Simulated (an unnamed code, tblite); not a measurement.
**The cluster NiO2−: spin states and exact exchange**

Aim: set other spin states of the cluster NiO2− against its doublet, on many levels of theory.

Program: unnamed code, Gaussian basis. Level of theory: as each input shows. These are calculated values, not measurements.

Levels to be run: quartet, relaxed (GFN1-xTB, GFN2-xTB, PBE0-D4/def2-TZVPD, PBE-D4/def2-TZVPD, r2SCAN-D4/def2-TZVPD, HF/def2-TZVPD, ωB97M-V/def2-TZVPD, r2SCAN0-D4/def2-TZVPD, ωB97X-V/def2-TZVPD, r2SCANh-D4/def2-TZVPD, HF/6-31G, B3LYP-D4/6-31G, CCSD(T)/def2-TZVPPD, MP2/def2-TZVPD, RPA/def2-TZVPD); the doublet's energies come from earlier runs.

## (1) The structure

The doublet was relaxed beforehand with PBE0-D4/def2-TZVPD. At that level it is the lowest of the isomers that a small search found.

3 atoms, charge -1, spin multiplicity 2.

Atoms are counted from 1 here; the program's logs count them from 0.

Bond lengths: Ni1–O2 1.636 Å, Ni1–O3 1.724 Å. Angles: O2–Ni1–O3 180.0°.

No spin-orbit coupling is included. The ion is computed in the gas phase, without counter-ions or solvent.

## (2) Relaxing the quartet

in.yaml

```yaml
crystal:
  periodic: [false, false, false]
  atoms:
    - {symbol: Ni, position_ang: [-0.025826, -0.013927, 0.000420]}
    - {symbol: O, position_ang: [-1.465854, -0.790581, 0.024000]}
    - {symbol: O, position_ang: [1.491681, 0.804508, -0.024411]}
basis:
  gaussian: {orbitals: def2-TZVPD}
total_charge: -1
magnetization: {spin_polarized: true, initial_magnetization: 3}
hamiltonian: {xc: pbe0, dispersion: d4}
scf: {lower_state_search: "off"}
output: {orbitals: {seedname: orbitals}}
relax: {f_tol: 0.02, max_steps: 100}
```

Run with:

```console
dft run in.yaml --threads 4 --pin off --events-out ev --progress --plain --max-ram 3916MiB
```

The log of the run, shortened:

```text
Functional definition: PBE0
  name "PBE0"
  cite "Adamo & Barone, J. Chem. Phys. 110, 6158 (1999) doi:10.1063/1.478522"
  cite "Perdew, Burke & Ernzerhof, Phys. Rev. Lett. 77, 3865 (1996) doi:10.1103/PhysRevLett.77.3865"
  parent pbe
[...]
937 factors; their error is unknown
[...]
mean field -45128.13976369 eV, -1658.4285473638 hartree, gradient 5.6e-6 eV, S^2 3.790045; 0 other end points of the search recorded, 0 dependent functions left out
[...]
reference -45128.13979167 eV, -1658.4285483919 hartree; 24, 21 occupied and 104, 107 virtual orbitals, 937 factors
relax step   1: F+E_penalty+E_count = -45128.18045283 eV  Δ(F+E_penalty+E_count) = +0.000e0 eV  max|allowed force component| = 1.928e0 eV/Å  Δτ_max = 0.0000 Å  (97 SCF iters, accepted)
[...]
relax step   2: F+E_penalty+E_count = -45128.22999337 eV  Δ(F+E_penalty+E_count) = -4.954e-2 eV  max|allowed force component| = 1.210e0 eV/Å  Δτ_max = 0.0201 Å  (29 SCF iters, accepted)
[...]
relax step   3: F+E_penalty+E_count = -45128.25405505 eV  Δ(F+E_penalty+E_count) = -2.406e-2 eV  max|allowed force component| = 1.464e-2 eV/Å  Δτ_max = 0.0221 Å  (29 SCF iters, accepted)
Total energy: -45128.25408283 eV, -1658.4327485146 hartree
Atom 0 at     0.000149     0.000081    -0.000003 Å, force    -0.012973    -0.007000     0.000223 eV/Å
Atom 1 at    -1.454675    -0.784551     0.023816 Å, force     0.014640     0.007897    -0.000245 eV/Å
Atom 2 at     1.454527     0.784470    -0.023804 Å, force    -0.001667    -0.000897     0.000022 eV/Å
Dipole moment:     0.000571     0.000310    -0.000015 e Å
Checks for a lower state left out: stability, starts, cluster_reference, orbital_swaps, neighbouring_geometries, increment
```

It took 4.7 s on 4 threads of Arm Neoverse V2, shared host.

The steps of the relaxation:

```csv
step,energy from step 1 (eV),largest force component (eV/Å)
1,0.0000,1.9285
2,-0.0495,1.2102
3,-0.0736,0.0146
```

Close pairs (by a distance rule), those that changed most:

```csv
bond,before (Å),after (Å),change (Å)
Ni1–O3,1.724,1.653,-0.072
Ni1–O2,1.636,1.653,+0.017
```

## (3) Quartet, GFN1-xTB

Tight binding, by tblite at 300 K electronic temperature and without a spin-polarisation term:

```python
tblite.interface.Calculator('GFN1-xTB', numbers, positions, charge=-1, uhf=3).singlepoint()
```

Energy -370.5476 eV.

## (4) Quartet, GFN2-xTB

Tight binding, by tblite at 300 K electronic temperature and without a spin-polarisation term:

```python
tblite.interface.Calculator('GFN2-xTB', numbers, positions, charge=-1, uhf=3).singlepoint()
```

Energy -353.1114 eV.

## (5) Quartet, PBE0-D4/def2-TZVPD

start.molden holds the orbitals of an earlier run on this state, given as this run's starting guess.

in.yaml

```yaml
crystal:
  periodic: [false, false, false]
  atoms:
    - {symbol: Ni, position_ang: [0.000149, 0.000081, -0.000003]}
    - {symbol: O, position_ang: [-1.454675, -0.784551, 0.023816]}
    - {symbol: O, position_ang: [1.454527, 0.784470, -0.023804]}
basis:
  gaussian: {orbitals: def2-TZVPD, initial_orbitals: start.molden}
total_charge: -1
magnetization: {spin_polarized: true, initial_magnetization: 3}
hamiltonian: {xc: pbe0, dispersion: d4}
output: {orbitals: {seedname: orbitals}}
```

Same command.

The log of the run:

```text
Functional definition: PBE0
  name "PBE0"
  cite "Adamo & Barone, J. Chem. Phys. 110, 6158 (1999) doi:10.1063/1.478522"
  cite "Perdew, Burke & Ernzerhof, Phys. Rev. Lett. 77, 3865 (1996) doi:10.1103/PhysRevLett.77.3865"
  parent pbe
  parameter a = 0.25
  parameter kappa = 0.804
  parameter beta = 0.06672455060314922
  exchange = (1 - a)*pbe_x(kappa = kappa, mu = beta*pi^2/3) + a*exact_x
  correlation = pbe_c(beta = beta)
937 factors; their error is unknown
mean field evaluation 1: about -45128.1071 eV, gradient 7.2e-2 eV
mean field evaluation 2: about -45128.2129 eV, gradient 6.4e-5 eV
mean field evaluation 4: about -45128.2129 eV, gradient 5.5e-5 eV
mean field evaluation 8: about -45073.4145 eV, gradient 1.5e2 eV
mean field evaluation 16: about -45127.4089 eV, gradient 3.8e-1 eV
mean field evaluation 32: about -45127.5177 eV, gradient 2.7e-5 eV
mean field -45128.21291824 eV, -1658.4312357439 hartree, gradient 1.8e-5 eV, S^2 3.786779; 8 other end points of the search recorded, 0 dependent functions left out
reference -45128.21294601 eV, -1658.4312367646 hartree; 24, 21 occupied and 104, 107 virtual orbitals, 937 factors
Total energy: -45128.25408282 eV, -1658.4327485144 hartree
```

Run time: 8 s. Hardware: 4 threads of Arm Neoverse V2, shared host.

From the report: HOMO -1.38 eV, LUMO 1.73 eV (over both spins); ⟨S²⟩ 3.787 (pure: 3.75); the next solution that the search met lies 0.695 eV higher.

## (6) Quartet, PBE-D4/def2-TZVPD

Changes to in.yaml since step 5:

```diff
@@ -10,3 +10,4 @@
 magnetization: {spin_polarized: true, initial_magnetization: 3}
-hamiltonian: {xc: pbe0, dispersion: d4}
+hamiltonian: {xc: pbe, dispersion: d4}
+scf: {omitted_lower_state_checks: [starts]}
 output: {orbitals: {seedname: orbitals}}
```

Launched as before.

The log of the run:

```text
Functional definition: PBE
  name "PBE"
  cite "Perdew, Burke & Ernzerhof, Phys. Rev. Lett. 77, 3865 (1996) doi:10.1103/PhysRevLett.77.3865"
  parent pbe
  parameter kappa = 0.804
  parameter beta = 0.06672455060314922
  exchange = pbe_x(kappa = kappa, mu = beta*pi^2/3)
  correlation = pbe_c(beta = beta)
these checks for a lower state are left out or cut short: starts
830 factors; their error is unknown
mean field evaluation 1: about -45129.5758 eV, gradient 7.5e0 eV
mean field evaluation 2: about -45129.8574 eV, gradient 4.4e-1 eV
mean field evaluation 4: about -45129.8395 eV, gradient 4.4e-2 eV
mean field evaluation 8: about -45129.8395 eV, gradient 1.1e-5 eV
mean field -45129.83952008 eV, -1658.4910122590 hartree, gradient 1.1e-5 eV, S^2 3.759098; 0 other end points of the search recorded, 0 dependent functions left out
reference -45129.83955586 eV, -1658.4910135739 hartree; 24, 21 occupied and 104, 107 virtual orbitals, 830 factors
Total energy: -45129.88871653 eV, -1658.4928201951 hartree
Checks for a lower state left out: starts
```

Run time: 1.1 s. Hardware: 4 threads of Arm Neoverse V2, shared host.

HOMO 0.32 eV, LUMO 0.39 eV (over both spins); ⟨S²⟩ 3.759 (pure: 3.75). Doubts: highest occupied level lies above zero.

## (7) Quartet, r2SCAN-D4/def2-TZVPD

Changes to in.yaml since step 6:

```diff
@@ -10,3 +10,3 @@
 magnetization: {spin_polarized: true, initial_magnetization: 3}
-hamiltonian: {xc: pbe, dispersion: d4}
+hamiltonian: {xc: r2scan, dispersion: d4}
 scf: {omitted_lower_state_checks: [starts]}
```

Launched as before.

The log of the run:

```text
Functional definition: r2SCAN
  name "r2SCAN"
  cite "Furness, Kaplan, Ning, Perdew & Sun, J. Phys. Chem. Lett. 11, 8208 (2020) doi:10.1021/acs.jpclett.0c02405"
  cite "Furness, Kaplan, Ning, Perdew & Sun, J. Phys. Chem. Lett. 11, 9248 (2020) doi:10.1021/acs.jpclett.0c03077"
  parent r2scan
  parameter k0 = 0.174
  parameter k1 = 0.065
  parameter a1 = 4.9479
  exchange = r2scan_x(k0 = k0, k1 = k1, a1 = a1)
  correlation = r2scan_c
these checks for a lower state are left out or cut short: starts
830 factors; their error is unknown
mean field evaluation 1: about -45137.5150 eV, gradient 4.4e0 eV
mean field evaluation 2: about -45137.6212 eV, gradient 2.0e-1 eV
mean field evaluation 4: about -45137.6017 eV, gradient 8.7e-2 eV
mean field evaluation 8: about -45137.6017 eV, gradient 2.7e-5 eV
mean field -45137.60174845 eV, -1658.7762688900 hartree, gradient 3.0e-6 eV, S^2 3.768814; 0 other end points of the search recorded, 0 dependent functions left out
reference -45137.60177191 eV, -1658.7762697522 hartree; 24, 21 occupied and 104, 107 virtual orbitals, 830 factors
Total energy: -45137.61266586 eV, -1658.7766700976 hartree
Checks for a lower state left out: starts
```

Run time: 3 s. Hardware: 4 threads of Arm Neoverse V2, shared host.

From the report: HOMO -0.11 eV, LUMO 0.66 eV (over both spins); ⟨S²⟩ 3.769 (pure: 3.75).

## (8) Quartet, HF/def2-TZVPD

Changes to in.yaml since step 7:

```diff
@@ -10,3 +10,3 @@
 magnetization: {spin_polarized: true, initial_magnetization: 3}
-hamiltonian: {xc: r2scan, dispersion: d4}
+hamiltonian: {xc: hf}
 scf: {omitted_lower_state_checks: [starts]}
```

The command is unchanged.

The log of the run:

```text
Functional definition: HF
  name "HF"
  cite "Fock, Z. Phys. 61, 126 (1930) doi:10.1007/BF01340294"
  parent pbe
  exchange = exact_x
  correlation = 0
these checks for a lower state are left out or cut short: starts
1065 factors; their error is unknown
mean field evaluation 1: about -45073.2875 eV, gradient 2.2e1 eV
mean field evaluation 2: about -45075.5021 eV, gradient 2.6e0 eV
mean field evaluation 4: about -45075.5820 eV, gradient 7.3e-4 eV
mean field evaluation 8: about -45076.3217 eV, gradient 4.6e0 eV
mean field evaluation 16: about -45077.2021 eV, gradient 1.7e-5 eV
mean field -45077.20207922 eV, -1656.5566219865 hartree, gradient 8.9e-6 eV, S^2 4.206867; 0 other end points of the search recorded, 0 dependent functions left out
reference -45077.20207922 eV, -1656.5566219865 hartree; 24, 21 occupied and 104, 107 virtual orbitals, 1065 factors
Total energy: -45077.20207922 eV, -1656.5566219865 hartree
Checks for a lower state left out: starts
```

It took 4.8 s on 4 threads of Arm Neoverse V2, shared host.

Report: HOMO -0.45 eV, LUMO 4.83 eV (over both spins); ⟨S²⟩ 4.207 (pure: 3.75). Doubts: spin contamination.

## (9) Quartet, ωB97M-V/def2-TZVPD

Changes to in.yaml since step 8:

```diff
@@ -10,3 +10,3 @@
 magnetization: {spin_polarized: true, initial_magnetization: 3}
-hamiltonian: {xc: hf}
+hamiltonian: {xc: {name: wB97M-V}}
 scf: {omitted_lower_state_checks: [starts]}
```

Same command.

The log of the run, shortened:

```text
Functional definition: wB97M-V
  name "wB97M-V"
  cite "Mardirossian & Head-Gordon, J. Chem. Phys. 144, 214110 (2016) doi:10.1063/1.4952647"
  cite "Becke, J. Chem. Phys. 107, 8554 (1997) doi:10.1063/1.475007"
  cite "Vydrov & Van Voorhis, J. Chem. Phys. 133, 244103 (2010) doi:10.1063/1.3521275"
  # Of w^i u^j: cxij and so on, Table III.
[...]
  gx(w, u) = 1 - cx + cx01*u + cx10*w
  gss(w, u) = css00 + css04*u^4 + css10*w + css20*w^2 + css43*w^4*u^3
  gos(w, u) = cos00 + cos10*w + (cos20 + cos21*u)*w^2 + (cos60 + cos61*u)*w^6
[...]
      + integral(e_c_pw_mod_opposite_spin*gos(b97_w_opposite, b97_u_opposite)) + vv10(b, c)
[...]
892 factors; their error is unknown
183 factors; integrals over basis functions are off by at most 3.7e-5 eV
[...]
mean field -45135.45088395 eV, -1658.6972260776 hartree, gradient 1.7e-5 eV, S^2 3.789854; 0 other end points of the search recorded, 0 dependent functions left out
reference -45135.45092600 eV, -1658.6972276231 hartree; 24, 21 occupied and 104, 107 virtual orbitals, 892 factors
Total energy: -45135.45092600 eV, -1658.6972276231 hartree
Checks for a lower state left out: starts
```

Run time: 16 s. Hardware: 4 threads of Arm Neoverse V2, shared host; peak memory 0.58 GiB.

From the report: HOMO -3.58 eV, LUMO 3.63 eV (over both spins); ⟨S²⟩ 3.790 (pure: 3.75).

(Part 1 of 2 ends here.)
